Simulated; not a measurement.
# Al(SMe2)H3 (C₂H₉AlS): a spread of methods and bases

How do the results and run time of Al(SMe2)H3 (C₂H₉AlS) respond when the settings are drawn wide?

Program: an electronic-structure code, Gaussian basis. Level of theory: the settings change from run to run. These are calculated values, not measurements.

## (1) The relaxed structure

An earlier r2SCAN-D4/def2-SVP relaxation fixed the geometry.

13 atoms, charge 0, spin multiplicity 1.

Atoms are counted from 1 here; the program's logs count them from 0.

Bond lengths: Al1–S2 2.469 Å, Al1–H11 1.602 Å, Al1–H12 1.602 Å, Al1–H13 1.610 Å, S2–C3 1.814 Å, S2–C4 1.814 Å, C3–H5 1.100 Å, C3–H6 1.099 Å, C3–H7 1.099 Å, C4–H8 1.100 Å, C4–H9 1.099 Å, C4–H10 1.099 Å. Angles: S2–Al1–H11 99.1°, S2–Al1–H12 99.0°, S2–Al1–H13 95.8°, H11–Al1–H12 119.7°, H11–Al1–H13 117.3°, H12–Al1–H13 117.3°, Al1–S2–C3 100.3°, Al1–S2–C4 100.3°, C3–S2–C4 100.7°, S2–C3–H5 110.1°, S2–C3–H6 109.6°, S2–C3–H7 106.7°, H5–C3–H6 111.2°, H5–C3–H7 109.5°, H6–C3–H7 109.6°, S2–C4–H8 110.1°, S2–C4–H9 109.6°, S2–C4–H10 106.7° and more.

Coordinates:

```mol
C2H9AlS
  3D, bonds by distance, orders not assigned

 13 12  0  0  0  0  0  0  0  0999 V2000
    0.5095    0.7897   -1.8107 Al  0  0
    0.3744    0.6283    0.6491 S   0  0
    0.9713   -1.0667    0.8949 C   0  0
   -1.4113    0.3893    0.8594 C   0  0
    0.4910   -1.7446    0.1737 H   0  0
    0.7728   -1.3821    1.9292 H   0  0
    2.0551   -1.0489    0.7167 H   0  0
   -1.7797   -0.3570    0.1399 H   0  0
   -1.6239    0.0826    1.8935 H   0  0
   -1.8857    1.3594    0.6578 H   0  0
    2.1011    0.7361   -1.9806 H   0  0
   -0.2637    2.1773   -2.0147 H   0  0
   -0.3110   -0.5634   -2.1081 H   0  0
  1  2  8  0
  1 11  8  0
  1 12  8  0
  1 13  8  0
  2  3  8  0
  2  4  8  0
  3  5  8  0
  3  6  8  0
  3  7  8  0
  4  8  8  0
  4  9  8  0
  4 10  8  0
M  END
```

## (2) wPBEh/def2-SVP

This run has relativity set to scalar, high accuracy, the search for lower states set to light.

Contents of in.yaml:

```yaml
crystal:
  periodic: [false, false, false]
  atoms:
    - {symbol: Al, position_ang: [0.509478, 0.789668, -1.810710]}
    - {symbol: S, position_ang: [0.374412, 0.628322, 0.649135]}
    - {symbol: C, position_ang: [0.971272, -1.066747, 0.894919]}
    - {symbol: C, position_ang: [-1.411257, 0.389276, 0.859378]}
    - {symbol: H, position_ang: [0.490984, -1.744570, 0.173678]}
    - {symbol: H, position_ang: [0.772788, -1.382140, 1.929189]}
    - {symbol: H, position_ang: [2.055130, -1.048930, 0.716672]}
    - {symbol: H, position_ang: [-1.779712, -0.356972, 0.139880]}
    - {symbol: H, position_ang: [-1.623870, 0.082603, 1.893456]}
    - {symbol: H, position_ang: [-1.885661, 1.359391, 0.657753]}
    - {symbol: H, position_ang: [2.101068, 0.736145, -1.980562]}
    - {symbol: H, position_ang: [-0.263657, 2.177329, -2.014661]}
    - {symbol: H, position_ang: [-0.310973, -0.563396, -2.108126]}
basis:
  gaussian: {orbitals: def2-SVP}
hamiltonian: {xc: {name: wPBEh}, pseudopotentials: {relativity: scalar}}
accuracy: high
scf: {lower_state_search: light}
output: {forces: true}
```

Command:

```sh
dft run in.yaml --threads 4 --pin off --events-out ev --progress --plain --max-ram 3916MiB
```

What it wrote:

```text
Functional definition: wPBEh
  name "wPBEh"
  cite "Heyd, Scuseria & Ernzerhof, J. Chem. Phys. 118, 8207 (2003) doi:10.1063/1.1564060"
  cite "Krukau, Vydrov, Izmaylov & Scuseria, J. Chem. Phys. 125, 224106 (2006) doi:10.1063/1.2404663"
  cite "Heyd & Scuseria, J. Chem. Phys. 120, 7274 (2004) doi:10.1063/1.1668634"
  cite "Ernzerhof & Perdew, J. Chem. Phys. 109, 3313 (1998) doi:10.1063/1.476928"
  cite "Perdew, Burke & Ernzerhof, Phys. Rev. Lett. 77, 3865 (1996) doi:10.1103/PhysRevLett.77.3865"
  parent pbe
  parameter a = 0.25
  parameter omega = 0.11/bohr
  exchange = wpbe_x - a*pbe_x_sr(omega) + a*exact_x_sr(omega)
  correlation = pbe_c
2602 factors; integrals over basis functions are off by at most 1.1e-8 eV
121 factors; integrals over basis functions are off by at most 2.0e-9 eV
mean field evaluation 1: about -19669.1645 eV, gradient 4.7e1 eV
mean field evaluation 2: about -19666.7975 eV, gradient 5.5e1 eV
mean field evaluation 4: about -19674.6906 eV, gradient 9.6e-1 eV
mean field evaluation 8: about -19674.9454 eV, gradient 4.8e-2 eV
mean field evaluation 16: about -19674.9454 eV, gradient 1.2e-5 eV
mean field -19674.94539393 eV, -723.0409070699 hartree, gradient 5.4e-8 eV, S^2 0.000000; 0 other end points of the search recorded, 0 dependent functions left out
the calculation of the forces begins
reference -19674.94539804 eV, -723.0409072210 hartree; 25, 25 occupied and 84, 84 virtual orbitals, 2602 factors
Total energy: -19674.94539804 eV, -723.0409072210 hartree
Relativity: scalar
Atom 0 at     0.509478     0.789668    -1.810710 Å, force     0.004066     0.006457    -0.052512 eV/Å
Atom 1 at     0.374412     0.628322     0.649135 Å, force    -0.099467    -0.161618     0.061228 eV/Å
Atom 2 at     0.971272    -1.066747     0.894919 Å, force    -0.034685     0.095453    -0.007916 eV/Å
Atom 3 at    -1.411257     0.389276     0.859378 Å, force     0.101175     0.012641    -0.006720 eV/Å
Atom 4 at     0.490984    -1.744570     0.173678 Å, force     0.015560     0.017232     0.024427 eV/Å
Atom 5 at     0.772788    -1.382140     1.929189 Å, force     0.005588     0.007580    -0.026214 eV/Å
Atom 6 at     2.055130    -1.048930     0.716672 Å, force    -0.016455     0.002233     0.001451 eV/Å
Atom 7 at    -1.779712    -0.356972     0.139880 Å, force     0.007726     0.022123     0.024411 eV/Å
Atom 8 at    -1.623870     0.082603     1.893456 Å, force     0.004893     0.007982    -0.026069 eV/Å
Atom 9 at    -1.885661     1.359391     0.657753 Å, force     0.009440    -0.013668     0.001829 eV/Å
Atom 10 at     2.101068     0.736145    -1.980562 Å, force    -0.005587     0.004145     0.004608 eV/Å
Atom 11 at    -0.263657     2.177329    -2.014661 Å, force     0.006294    -0.002833     0.004277 eV/Å
Atom 12 at    -0.310973    -0.563396    -2.108126 Å, force     0.001451     0.002272    -0.002801 eV/Å
Dipole moment:    -0.260594    -0.404826     0.897866 e Å
```

Wall time 5.5 s (4 threads of Arm Neoverse V1, shared host).

Largest force 0.199 eV/Å, dipole 4.89 D.

## (3) RPA/6-31G*

This run has atoms shaken by 0.03 Å, correlated electrons set to outside_noble_gas.

Contents of in.yaml:

```yaml
crystal:
  periodic: [false, false, false]
  atoms:
    - {symbol: Al, position_ang: [0.547935, 0.759874, -1.785425]}
    - {symbol: S, position_ang: [0.383830, 0.614680, 0.605537]}
    - {symbol: C, position_ang: [0.963379, -1.112890, 0.890697]}
    - {symbol: C, position_ang: [-1.419457, 0.363165, 0.889660]}
    - {symbol: H, position_ang: [0.504289, -1.692965, 0.188116]}
    - {symbol: H, position_ang: [0.791389, -1.414648, 1.968242]}
    - {symbol: H, position_ang: [2.042621, -1.058625, 0.697896]}
    - {symbol: H, position_ang: [-1.777278, -0.300026, 0.112398]}
    - {symbol: H, position_ang: [-1.625983, 0.087198, 1.875796]}
    - {symbol: H, position_ang: [-1.871284, 1.328897, 0.665539]}
    - {symbol: H, position_ang: [2.117878, 0.716912, -1.984302]}
    - {symbol: H, position_ang: [-0.220333, 2.202097, -1.981033]}
    - {symbol: H, position_ang: [-0.331068, -0.571425, -2.158609]}
basis:
  gaussian: {orbitals: "6-31G*"}
hamiltonian: {xc: {name: PBE0}}
correlation: {method: rpa, electrons: outside_noble_gas}
scf: {omitted_lower_state_checks: [starts]}
```

The command is unchanged.

What it wrote:

```text
Functional definition: PBE0
  name "PBE0"
  cite "Adamo & Barone, J. Chem. Phys. 110, 6158 (1999) doi:10.1063/1.478522"
  cite "Perdew, Burke & Ernzerhof, Phys. Rev. Lett. 77, 3865 (1996) doi:10.1103/PhysRevLett.77.3865"
  parent pbe
  parameter a = 0.25
  parameter kappa = 0.804
  parameter beta = 0.06672455060314922
  exchange = (1 - a)*pbe_x(kappa = kappa, mu = beta*pi^2/3) + a*exact_x
  correlation = pbe_c(beta = beta)
these checks for a lower state are left out or cut short: starts
909 factors; integrals over basis functions are off by at most 1.0e-3 eV
mean field evaluation 1: about -19638.2012 eV, gradient 3.9e1 eV
mean field evaluation 2: about -19638.5056 eV, gradient 3.9e1 eV
mean field evaluation 4: about -19641.9726 eV, gradient 4.3e0 eV
mean field evaluation 8: about -19642.0318 eV, gradient 2.0e-1 eV
mean field evaluation 16: about -19642.0319 eV, gradient 2.7e-5 eV
mean field -19642.03194540 eV, -721.8313601459 hartree, gradient 4.3e-6 eV, S^2 0.000000; 0 other end points of the search recorded, 0 dependent functions left out
12 core orbitals not correlated: weight in the atoms' cores, before any rotation towards them, 1.000 or more for the frozen orbitals, at most 0.000 for the correlated occupied ones
reference -19601.58192828 eV, -720.3448494348 hartree; 13, 13 occupied and 61, 61 virtual orbitals, 909 factors
Total energy: -19621.04402830 eV, -721.0600684187 hartree
Checks for a lower state left out: starts
```

Run time: 1.6 s. Hardware: 4 threads of Arm Neoverse V1, shared host.

## (4) BHLYP/aug-cc-pVDZ

Set apart from the defaults: atoms shaken by 0.03 Å, a grid of angular degree 23, D3(BJ) dispersion.

Contents of in.yaml:

```yaml
crystal:
  periodic: [false, false, false]
  atoms:
    - {symbol: Al, position_ang: [0.507995, 0.793404, -1.820017]}
    - {symbol: S, position_ang: [0.418534, 0.650146, 0.639841]}
    - {symbol: C, position_ang: [0.978128, -1.136543, 0.860971]}
    - {symbol: C, position_ang: [-1.382972, 0.312580, 0.849141]}
    - {symbol: H, position_ang: [0.498167, -1.713493, 0.201584]}
    - {symbol: H, position_ang: [0.756176, -1.360256, 1.987508]}
    - {symbol: H, position_ang: [1.979465, -1.012128, 0.698296]}
    - {symbol: H, position_ang: [-1.780666, -0.350634, 0.140620]}
    - {symbol: H, position_ang: [-1.593766, 0.090378, 1.929608]}
    - {symbol: H, position_ang: [-1.880742, 1.320310, 0.655987]}
    - {symbol: H, position_ang: [2.081953, 0.720407, -1.994102]}
    - {symbol: H, position_ang: [-0.256550, 2.167406, -2.009321]}
    - {symbol: H, position_ang: [-0.295964, -0.582648, -2.079204]}
basis:
  gaussian: {orbitals: aug-cc-pVDZ, final_grid: {core_spheres: 8, valence_spheres: 7, degree: 23}}
hamiltonian: {xc: {name: BHLYP}, dispersion: d3bj}
scf: {omitted_lower_state_checks: [starts]}
```

The command is unchanged.

What it wrote:

```text
Functional definition: BHLYP
  name "BHLYP"
  cite "Becke, J. Chem. Phys. 98, 1372 (1993) doi:10.1063/1.464304"
  cite "Becke, Phys. Rev. A 38, 3098 (1988) doi:10.1103/PhysRevA.38.3098"
  cite "Lee, Yang & Parr, Phys. Rev. B 37, 785 (1988) doi:10.1103/PhysRevB.37.785"
  parameter a = 0.5
  exchange = (1 - a)*b88_x + a*exact_x
  correlation = lyp_c
these checks for a lower state are left out or cut short: starts
1884 factors; their error is unknown
mean field evaluation 1: about -19645.6930 eV, gradient 4.5e1 eV
mean field evaluation 2: about -19646.6640 eV, gradient 3.9e1 eV
mean field evaluation 4: about -19650.6567 eV, gradient 9.6e-1 eV
mean field evaluation 8: about -19650.9567 eV, gradient 2.2e-1 eV
mean field evaluation 16: about -19650.9568 eV, gradient 2.7e-5 eV
mean field -19650.95677154 eV, -722.1593414571 hartree, gradient 2.7e-5 eV, S^2 0.000000; 0 other end points of the search recorded, 0 dependent functions left out
reference -19650.95704544 eV, -722.1593515230 hartree; 25, 25 occupied and 156, 156 virtual orbitals, 1884 factors
Total energy: -19651.38316146 eV, -722.1750109977 hartree
Checks for a lower state left out: starts
```

Run time: 2 s. Hardware: 4 threads of Arm Neoverse V1, shared host.

## (5) r2SCANh/6-31G

This run has atoms shaken by 0.03 Å, a grid of angular degree 47.

Contents of in.yaml:

```yaml
crystal:
  periodic: [false, false, false]
  atoms:
    - {symbol: Al, position_ang: [0.461662, 0.785541, -1.811586]}
    - {symbol: S, position_ang: [0.394205, 0.673863, 0.659097]}
    - {symbol: C, position_ang: [1.019831, -1.118934, 0.912572]}
    - {symbol: C, position_ang: [-1.404178, 0.395911, 0.840988]}
    - {symbol: H, position_ang: [0.498204, -1.735594, 0.168011]}
    - {symbol: H, position_ang: [0.783680, -1.370647, 1.948258]}
    - {symbol: H, position_ang: [2.036564, -1.077154, 0.722286]}
    - {symbol: H, position_ang: [-1.795037, -0.299624, 0.100051]}
    - {symbol: H, position_ang: [-1.558455, 0.109227, 1.855321]}
    - {symbol: H, position_ang: [-1.875933, 1.395721, 0.630370]}
    - {symbol: H, position_ang: [2.105739, 0.753727, -1.969883]}
    - {symbol: H, position_ang: [-0.267983, 2.184323, -2.002743]}
    - {symbol: H, position_ang: [-0.337655, -0.584205, -2.065769]}
basis:
  gaussian: {orbitals: 6-31G, final_grid: {core_spheres: 20, valence_spheres: 16, degree: 47}}
hamiltonian: {xc: {name: r2SCANh}}
```

The command is unchanged.

What it wrote:

```text
Functional definition: r2SCANh
  name "r2SCANh"
  cite "Bursch, Neugebauer, Ehlert & Grimme, J. Chem. Phys. 156, 134105 (2022) doi:10.1063/5.0086040"
  cite "Furness, Kaplan, Ning, Perdew & Sun, J. Phys. Chem. Lett. 11, 8208 (2020) doi:10.1021/acs.jpclett.0c02405"
  cite "Furness, Kaplan, Ning, Perdew & Sun, J. Phys. Chem. Lett. 11, 9248 (2020) doi:10.1021/acs.jpclett.0c03077"
  parent r2scan
  parameter a = 0.1
  parameter k0 = 0.174
  parameter k1 = 0.065
  parameter a1 = 4.9479
  exchange = (1 - a)*r2scan_x(k0 = k0, k1 = k1, a1 = a1) + a*exact_x
  correlation = r2scan_c
820 factors; integrals over basis functions are off by at most 2.0e-4 eV
mean field evaluation 1: about -19642.7549 eV, gradient 4.0e1 eV
mean field evaluation 2: about -19640.9120 eV, gradient 4.6e1 eV
mean field evaluation 4: about -19646.7443 eV, gradient 1.1e0 eV
mean field evaluation 8: about -19646.8301 eV, gradient 7.0e-2 eV
mean field -19646.83016185 eV, -722.0076913480 hartree, gradient 1.8e-5 eV, S^2 0.000000; 0 other end points of the search recorded, 0 dependent functions left out
reference -19646.83017369 eV, -722.0076917835 hartree; 25, 25 occupied and 37, 37 virtual orbitals, 820 factors
Total energy: -19646.83017369 eV, -722.0076917835 hartree
```

Run time: 2.1 s. Hardware: 4 threads of Arm Neoverse V1, shared host.

## (6) All runs side by side

| level | charge | multiplicity | geometry | functions | energy (eV) | time |
| --- | --- | --- | --- | --- | --- | --- |
| wPBEh/def2-SVP | 0 | 1 | relaxed | 109 | -19674.945 | 5.5 s |
| RPA/6-31G* | 0 | 1 | shaken | 86 | -19621.044 | 1.6 s |
| BHLYP/aug-cc-pVDZ | 0 | 1 | shaken | 181 | -19651.383 | 2 s |
| r2SCANh/6-31G | 0 | 1 | shaken | 62 | -19646.830 | 2.1 s |

## (7) Summary of results

```
quantity                  value
    runs                      4
quickest      RPA/6-31G*, 1.6 s
 slowest  wPBEh/def2-SVP, 5.5 s
```

What this shows: The runs differ in state or geometry as well as level, so their energies can't be set against each other. Run time spans a factor of 3, from RPA/6-31G* to wPBEh/def2-SVP. The jobs differ in tasks and options as well as level. At the r2SCAN-D4/def2-SVP geometry and in the same state, the sound runs without point charges leave forces up to 0.20 eV/Å (wPBEh/def2-SVP).
